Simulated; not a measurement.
According to plane-wave PAW PBEsol, SiC in the 4H polytype structure (P6_3mc) relaxes to a = 3.078 Å, c = 10.076 Å. Si on 2b has 4 nearest neighbours from 1.89 Å (tetrahedral); Si on 2a has 4 nearest neighbours from 1.88 Å (tetrahedral); C on 2b has 4 nearest neighbours from 1.88 Å (tetrahedral); C on 2a has 4 nearest neighbours from 1.89 Å (tetrahedral). Its formation energy from the elements is -0.26 eV/atom, with no fitted shifts.

The Kohn–Sham gap is 2.12 eV (indirect). The valence maximum lies at Γ and the conduction minimum at M (3 equivalent valleys). HSE06 on the same cell gives 3.14 eV. The electron mass is 0.28, 0.31, 0.56 mₑ (principal values).

The bulk modulus is 2220 kbar. The relaxed-ion elastic constants in GPa are C11 = 497, C12 = 114, C13 = 58.7, C33 = 545, C44 = 157. The elastic constants imply a Debye temperature near 1140 K. Perturbation theory gives ε∞ = 7.09 (xx = yy), 7.40 (zz). Born charges are Si +2.68 to +2.78, C -2.73 e.

Measured, for comparison: gap (eV) 3.26 [temperature not stated; as given in Daiki Deguchi, Kazunori Sato, Hiori Kino et al., Japanese Journal of Applied Physics (2016), arXiv:1512.06930] against 2.12; HSE06 3.14. The calculation is for a static lattice.

Symmetry was held in the PBEsol relaxation. The references are the lowest solids computed at this level, not always the standard phases.

Potentials: the earlier of the program's two PAW sets. The files were generated under PBE; for other functionals the program regenerates the frozen cores, and for LDA and PBEsol the local potential too.
